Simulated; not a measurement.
# BS (doublet): wave-function methods side by side at distance B1–S2 = 3.515 Å, 6-31G, part 2 of 2

Gaussian basis; 6-31G, core rule «outside noble gas», up to 6 orbitals frozen. The steps go on from the part before.

**11. CCSDTQ on UHF**

The input, in.yaml:

```yaml
crystal:
  periodic: [false, false, false]
  atoms:
    - {symbol: B, position_ang: [0.000000, 0.000000, 0.000000]}
    - {symbol: S, position_ang: [0.000000, 0.000000, 3.515000]}
basis:
  gaussian: {orbitals: 6-31G}
magnetization: {spin_polarized: true, initial_magnetization: 1}
correlation: {method: ccsdtq, electrons: outside_noble_gas}
```

Launch:

```bash
> dft run in.yaml --threads 1 --pin off --events-out ev --progress --plain --max-ram 2393MiB
```

Standard output, cut to the lines that bear on the results:

```text
Functional definition: HF
  name "HF"
  cite "Fock, Z. Phys. 61, 126 (1930) doi:10.1007/BF01340294"
  parent pbe
[...]
435 factors; integrals over basis functions are off by at most 5.5e-8 eV
[...]
mean field -11483.06496780 eV, -421.9948540656 hartree, gradient 2.6e-6 eV, S^2 1.687208; 39 other end points of the search recorded, 0 dependent functions left out
determinant -11483.06496780 eV, -421.9948540656 hartree, with singles and doubles -11484.95741158 eV, -422.0644000917 hartree
determinant -11482.96929631 eV, -421.9913382033 hartree, with singles and doubles -11484.76508475 eV, -422.0573322110 hartree
determinant -11482.94007252 eV, -421.9902642487 hartree, with singles and doubles -11484.72879115 eV, -422.0559984461 hartree
determinant -11482.91385490 eV, -421.9893007691 hartree, with singles and doubles -11484.69514616 eV, -422.0547620155 hartree
[...]
determinant -11482.18008840 eV, -421.9623353476 hartree, with singles and doubles -11484.54416605 eV, -422.0492135988 hartree
determinant -11482.12953300 eV, -421.9604774709 hartree, with singles and doubles -11484.65099110 eV, -422.0531393470 hartree
determinant -11482.03374091 eV, -421.9569571763 hartree, with singles and doubles -11484.40724747 eV, -422.0441819337 hartree
determinant -11481.27206568 eV, -421.9289661281 hartree, with singles and doubles -11484.77560517 eV, -422.0577188295 hartree
6 core orbitals not correlated: weight in the atoms' cores, before any rotation towards them, 1.000 or more for the frozen orbitals, at most 0.000 for the correlated occupied ones
reference -11483.06496780 eV, -421.9948540656 hartree; 5, 4 occupied and 11, 12 virtual orbitals, 435 factors
second order -1.16229666 eV of doubles, -0.00000000 eV of singles
cycle   1  -1.54740656 eV  change   -3.9e-1 eV  update   7.1e-2
[...]
cycle  87  -2.07781885 eV  change    1.3e-9 eV  update   2.2e-7
Total energy: -11485.14278665 eV, -422.0712125001 hartree
```

It took 95 s on 1 thread of Arm Neoverse V2, shared host; peak memory 0.29 GiB.

From the report: ⟨S²⟩ of the determinant 1.687 (pure doublet: 0.75); correlation -2.0778 eV; T1 0.085; largest double amplitude 0.36. The determinant is far from a pure spin state, so its energy mixes those of several spin states (harmless only where they are near-degenerate, as at dissociation).

**12. CASSCF and MRCISD+Q, 3 electrons in 3 orbitals**

The input, in.yaml:

```yaml
crystal:
  periodic: [false, false, false]
  atoms:
    - {symbol: B, position_ang: [0.000000, 0.000000, 0.000000]}
    - {symbol: S, position_ang: [0.000000, 0.000000, 3.515000]}
basis:
  gaussian: {orbitals: 6-31G}
magnetization: {spin_polarized: false, initial_magnetization: 1}
correlation: {method: fic_mrcisd_q, electrons: outside_noble_gas, active_space: {window: {electrons: 3, orbitals: 3}}}
```

The command is unchanged.

Standard output, cut to the lines that bear on the results:

```text
Functional definition: HF
  name "HF"
  cite "Fock, Z. Phys. 61, 126 (1930) doi:10.1007/BF01340294"
  parent pbe
[...]
266 factors; integrals over basis functions are off by at most 2.5e-4 eV
[...]
mean field -11481.28150325 eV, -421.9293129525 hartree, gradient 1.0e-6 eV, S^2 0.750000; 27 other end points of the search recorded, 0 dependent functions left out
reference -11481.28150325 eV, -421.9293129525 hartree; 11, 10 occupied and 11, 12 virtual orbitals, 266 factors
state -11483.15890327 eV, -421.9983061306 hartree
contracted CI cycle   1: correlation 0.00000000 eV, 0.0000000000 hartree, residual 7.55e0 eV
contracted CI cycle   2: correlation -1.70138143 eV, -0.0625246143 hartree, residual 1.76e0 eV
contracted CI cycle   3: correlation -1.80841014 eV, -0.0664578468 hartree, residual 4.54e-1 eV
contracted CI cycle   4: correlation -1.81530511 eV, -0.0667112323 hartree, residual 1.35e-1 eV
contracted CI cycle   5: correlation -1.81608651 eV, -0.0667399484 hartree, residual 8.15e-2 eV
contracted CI cycle   6: correlation -1.81669314 eV, -0.0667622413 hartree, residual 9.86e-2 eV
contracted CI cycle   7: correlation -1.81716046 eV, -0.0667794152 hartree, residual 5.49e-2 eV
contracted CI cycle   8: correlation -1.81725856 eV, -0.0667830202 hartree, residual 2.10e-2 eV
contracted CI cycle   9: correlation -1.81727651 eV, -0.0667836799 hartree, residual 9.76e-3 eV
contracted CI cycle  10: correlation -1.81728213 eV, -0.0667838865 hartree, residual 5.49e-3 eV
contracted CI cycle  11: correlation -1.81728315 eV, -0.0667839239 hartree, residual 2.44e-3 eV
contracted CI cycle  12: correlation -1.81728341 eV, -0.0667839336 hartree, residual 1.35e-3 eV
state -11483.15890327 eV, -421.9983061306 hartree; corrected -11485.11669663 eV, -422.0702537093 hartree
Total energy: -11485.11669663 eV, -422.0702537093 hartree
```

Wall time 1.4 s (1 thread of Arm Neoverse V2, shared host).

From the report: 5 determinants; active occupations 1.41, 1.00, 0.59.

**13. CASSCF and NEVPT2, 3 electrons in 3 orbitals**

The input, in.yaml:

```yaml
crystal:
  periodic: [false, false, false]
  atoms:
    - {symbol: B, position_ang: [0.000000, 0.000000, 0.000000]}
    - {symbol: S, position_ang: [0.000000, 0.000000, 3.515000]}
basis:
  gaussian: {orbitals: 6-31G}
magnetization: {spin_polarized: false, initial_magnetization: 1}
correlation: {method: sc_nevpt2, electrons: outside_noble_gas, active_space: {window: {electrons: 3, orbitals: 3}}}
```

Launched as before.

Standard output, cut to the lines that bear on the results:

```text
Functional definition: HF
  name "HF"
  cite "Fock, Z. Phys. 61, 126 (1930) doi:10.1007/BF01340294"
  parent pbe
[...]
266 factors; integrals over basis functions are off by at most 2.5e-4 eV
[...]
mean field -11481.28150325 eV, -421.9293129525 hartree, gradient 1.0e-6 eV, S^2 0.750000; 27 other end points of the search recorded, 0 dependent functions left out
reference -11481.28150325 eV, -421.9293129525 hartree; 11, 10 occupied and 11, 12 virtual orbitals, 266 factors
state -11483.15890327 eV, -421.9983061306 hartree
state -11483.15890327 eV, -421.9983061306 hartree; corrected -11484.34509265 eV, -422.0418977861 hartree
Total energy: -11484.34509265 eV, -422.0418977861 hartree
```

Wall time 1.2 s (1 thread of Arm Neoverse V2, shared host).

From the report: 5 determinants; active occupations 1.41, 1.00, 0.59.

**14. CASSCF and MRCISD+Q, 9 electrons in 8 orbitals**

The input, in.yaml:

```yaml
crystal:
  periodic: [false, false, false]
  atoms:
    - {symbol: B, position_ang: [0.000000, 0.000000, 0.000000]}
    - {symbol: S, position_ang: [0.000000, 0.000000, 3.515000]}
basis:
  gaussian: {orbitals: 6-31G}
magnetization: {spin_polarized: false, initial_magnetization: 1}
correlation: {method: fic_mrcisd_q, electrons: outside_noble_gas, active_space: {window: {electrons: 9, orbitals: 8}, shells: [{species: B, l: s, shell: 2}, {species: B, l: p, shell: 2}, {species: S, l: s, shell: 3}, {species: S, l: p, shell: 3}]}}
```

The command is unchanged.

Standard output, cut to the lines that bear on the results:

```text
Functional definition: HF
  name "HF"
  cite "Fock, Z. Phys. 61, 126 (1930) doi:10.1007/BF01340294"
  parent pbe
[...]
435 factors; integrals over basis functions are off by at most 5.5e-8 eV
[...]
mean field -11481.28151524 eV, -421.9293133929 hartree, gradient 1.0e-6 eV, S^2 0.750000; 27 other end points of the search recorded, 0 dependent functions left out
reference -11481.28151524 eV, -421.9293133929 hartree; 11, 10 occupied and 11, 12 virtual orbitals, 435 factors
state -11484.14942201 eV, -422.0347070228 hartree
contracted CI cycle   1: correlation 0.00000000 eV, 0.0000000000 hartree, residual 6.30e0 eV
contracted CI cycle   2: correlation -0.90865102 eV, -0.0333923092 hartree, residual 1.19e0 eV
contracted CI cycle   3: correlation -0.94571532 eV, -0.0347543970 hartree, residual 2.91e-1 eV
contracted CI cycle   4: correlation -0.94793306 eV, -0.0348358976 hartree, residual 6.95e-2 eV
contracted CI cycle   5: correlation -0.94805895 eV, -0.0348405239 hartree, residual 1.63e-2 eV
contracted CI cycle   6: correlation -0.94806460 eV, -0.0348407314 hartree, residual 4.15e-3 eV
contracted CI cycle   7: correlation -0.94806496 eV, -0.0348407447 hartree, residual 1.04e-3 eV
state -11484.14942201 eV, -422.0347070228 hartree; corrected -11485.12095375 eV, -422.0704101556 hartree
Total energy: -11485.12095375 eV, -422.0704101556 hartree
Checks for a lower state left out: starts, orbital_swaps
```

Run time: 3.2 s. Hardware: 1 thread of Arm Neoverse V2, shared host.

From the report: 980 determinants; active occupations 2.00, 1.94, 1.89, 1.47, 1.00, 0.54, 0.11, 0.06.

**15. CASSCF and NEVPT2, 9 electrons in 8 orbitals**

The input, in.yaml:

```yaml
crystal:
  periodic: [false, false, false]
  atoms:
    - {symbol: B, position_ang: [0.000000, 0.000000, 0.000000]}
    - {symbol: S, position_ang: [0.000000, 0.000000, 3.515000]}
basis:
  gaussian: {orbitals: 6-31G}
magnetization: {spin_polarized: false, initial_magnetization: 1}
correlation: {method: sc_nevpt2, electrons: outside_noble_gas, active_space: {window: {electrons: 9, orbitals: 8}, shells: [{species: B, l: s, shell: 2}, {species: B, l: p, shell: 2}, {species: S, l: s, shell: 3}, {species: S, l: p, shell: 3}]}}
```

Same command.

Standard output, cut to the lines that bear on the results:

```text
Functional definition: HF
  name "HF"
  cite "Fock, Z. Phys. 61, 126 (1930) doi:10.1007/BF01340294"
  parent pbe
[...]
435 factors; integrals over basis functions are off by at most 5.5e-8 eV
[...]
mean field -11481.28151524 eV, -421.9293133929 hartree, gradient 1.0e-6 eV, S^2 0.750000; 27 other end points of the search recorded, 0 dependent functions left out
reference -11481.28151524 eV, -421.9293133929 hartree; 11, 10 occupied and 11, 12 virtual orbitals, 435 factors
state -11484.14942201 eV, -422.0347070228 hartree
state -11484.14942201 eV, -422.0347070228 hartree; corrected -11484.77489454 eV, -422.0576927145 hartree
Total energy: -11484.77489454 eV, -422.0576927145 hartree
Checks for a lower state left out: starts, orbital_swaps
```

Run time: 2.6 s. Hardware: 1 thread of Arm Neoverse V2, shared host.

From the report: 980 determinants; active occupations 2.00, 1.94, 1.89, 1.47, 1.00, 0.54, 0.11, 0.06.

**16. Full CI**

The input, in.yaml:

```yaml
crystal:
  periodic: [false, false, false]
  atoms:
    - {symbol: B, position_ang: [0.000000, 0.000000, 0.000000]}
    - {symbol: S, position_ang: [0.000000, 0.000000, 3.515000]}
basis:
  gaussian: {orbitals: 6-31G}
magnetization: {spin_polarized: false, initial_magnetization: 1}
correlation: {method: fci, electrons: outside_noble_gas}
```

Same command.

Standard output, cut to the lines that bear on the results:

```text
Functional definition: HF
  name "HF"
  cite "Fock, Z. Phys. 61, 126 (1930) doi:10.1007/BF01340294"
  parent pbe
[...]
435 factors; integrals over basis functions are off by at most 5.5e-8 eV
[...]
mean field -11481.28151524 eV, -421.9293133929 hartree, gradient 1.0e-6 eV, S^2 0.750000; 27 other end points of the search recorded, 0 dependent functions left out
[...]
determinant -11481.28151524 eV, -421.9293133929 hartree, with singles and doubles -11484.85881450 eV, -422.0607767161 hartree
determinant -11481.10456747 eV, -421.9228106824 hartree, with singles and doubles -11483.60589888 eV, -422.0147329160 hartree
determinant -11480.80261703 eV, -421.9117142082 hartree, with singles and doubles -11483.08447059 eV, -421.9955707801 hartree
determinant -11480.75682969 eV, -421.9100315545 hartree, with singles and doubles -11483.17636447 eV, -421.9989478176 hartree
determinant -11480.75324516 eV, -421.9098998258 hartree, with singles and doubles -11483.17137126 eV, -421.9987643207 hartree
determinant -11480.59420747 eV, -421.9040552982 hartree, with singles and doubles -11483.03500099 eV, -421.9937528058 hartree
determinant -11481.28151524 eV, -421.9293133929 hartree, with singles and doubles -11484.94819135 eV, -422.0640612545 hartree
unrestricted determinant -11483.06496780 eV, -421.9948540656 hartree, S^2 1.6872
6 core orbitals not correlated: weight in the atoms' cores, before any rotation towards them, 1.000 or more for the frozen orbitals, at most 0.000 for the correlated occupied ones
reference -11481.28151524 eV, -421.9293133929 hartree; 5, 4 occupied and 11, 12 virtual orbitals, 435 factors
state -11485.14339843 eV, -422.0712349825 hartree
Total energy: -11485.14339843 eV, -422.0712349825 hartree
```

Wall time 68 s (1 thread of Arm Neoverse V2, shared host); peak memory 0.42 GiB.

From the report: 1,987,440 determinants, symmetry B1.

**17. Natural occupations**

Natural occupations of the FCI state about the gap (report; correlated orbitals 1 to 10): 1.989, 1.901, 1.881, 1.553, 0.996, 0.449, 0.133, 0.055, 0.012, 0.009. The count of effectively unpaired electrons, Σ n²(2 − n)², is 2.13; a single determinant of this spin has 1.

**18. The ladder**

The yardstick is full CI for this spin, exact in this basis with these frozen cores. Rows without a time come out of other runs: HF, MP2 and CCSD of CCSD(T), CCSDT of CCSDT(Q), CASSCF and MRCISD of the multireference runs. The times of RCCSD(T), UCCSD(T) include forces.

Differences are taken before rounding.

| method | energy from the lowest RHF (kJ/mol) | from FCI (kJ/mol) | time |
| --- | --- | --- | --- |
| UHF | -172.1 | +200.5 |  |
| RMP2 | -292.1 | +80.5 |  |
| UMP2 | -284.2 | +88.4 |  |
| CISD | -311.8 | +60.8 | 1 s |
| RCCSD | -355.4 | +17.2 |  |
| UCCSD | -360.3 | +12.3 |  |
| RCCSD(T) | -367.2 | +5.5 | 3 s |
| UCCSD(T) | -365.2 | +7.4 | 4.8 s |
| BCCD(T) | -364.6 | +8.0 | 3.2 s |
| RCCSDT | -370.6 | +2.0 |  |
| UCCSDT | -371.8 | +0.8 |  |
| CISDTQ | -369.7 | +2.9 | 7.5 s |
| RCCSDT(Q) | -372.7 | -0.1 | 7 s |
| UCCSDT(Q) | -373.0 | -0.3 | 8.5 s |
| RCCSDTQ | -372.6 | 0.0 | 86 s |
| UCCSDTQ | -372.6 | +0.1 | 95 s |
| CASSCF pair | -181.1 | +191.5 |  |
| NEVPT2 pair | -295.6 | +77.0 | 1.2 s |
| MRCISD pair | -356.5 | +16.1 |  |
| MRCISD+Q pair | -370.0 | +2.6 | 1.4 s |
| CASSCF valence | -276.7 | +95.9 |  |
| NEVPT2 valence | -337.1 | +35.6 | 2.6 s |
| MRCISD valence | -368.2 | +4.4 |  |
| MRCISD+Q valence | -370.5 | +2.2 | 3.2 s |
| FCI | -372.6 | 0 | 68 s |

Among the levels timed on like hardware and quicker than the yardstick, those that no quicker one beats, quickest first: CISD (1 s, +60.8 kJ/mol); MRCISD+Q pair (1.4 s, +2.6 kJ/mol); MRCISD+Q valence (3.2 s, +2.2 kJ/mol); RCCSDT(Q) (7 s, -0.1 kJ/mol).

Left out of the table: RHF (another determinant or state than the rows shown).

The program flags RCCSD(T), BCCD(T), RCCSDT(Q), RCCSDTQ as in doubt (see the logs), so those rows may rest on another solution; read them beside their warnings.

**19. Outcome**

This closing draws on all 2 parts.

```
                         quantity                                                                                            value
         FCI below the RHF energy                                                                                       -3.8619 eV
                    RMP2 from FCI                                                                                     +80.5 kJ/mol
                    UMP2 from FCI                                                                                     +88.4 kJ/mol
                   RCCSD from FCI                                                                                     +17.2 kJ/mol
                RCCSD(T) from FCI                                                                                      +5.5 kJ/mol
                UCCSD(T) from FCI                                                                                      +7.4 kJ/mol
               RCCSDT(Q) from FCI                                                                                      -0.1 kJ/mol
               UCCSDT(Q) from FCI                                                                                      -0.3 kJ/mol
             NEVPT2 pair from FCI                                                                                     +77.0 kJ/mol
           MRCISD+Q pair from FCI                                                                                      +2.6 kJ/mol
          NEVPT2 valence from FCI                                                                                     +35.6 kJ/mol
levels within 1 kcal/mol (43 meV)  RCCSDT, UCCSDT, CISDTQ, RCCSDT(Q), UCCSDT(Q), RCCSDTQ, UCCSDTQ, MRCISD+Q pair, MRCISD+Q valence
                    T1 diagnostic                                                                                            0.092
   effectively unpaired electrons                                                                                             2.13
```

What this shows: RCCSD(T) lands +5.5 kJ/mol from the yardstick (1.5 % of the correlation energy). The occupations show strong static correlation (2.1 unpaired electrons where one determinant has 1). Coupled cluster on one determinant still stays close here. Of the multireference levels listed MRCISD+Q valence comes nearest in total energy (+2.2 kJ/mol), which doesn't show that its space is the better one. Coupled cluster took another determinant than the lowest Hartree-Fock one. These misses are within one basis, not against nature; the frozen cores of restricted and unrestricted runs differ, which can shift their rows.

RCCSDT(Q) reaches 0.1 kJ/mol from the reference in 7 s, where FCI took 68 s; the quickest level in the cost chart, CISD, takes 1 s and misses by 60.8 kJ/mol.
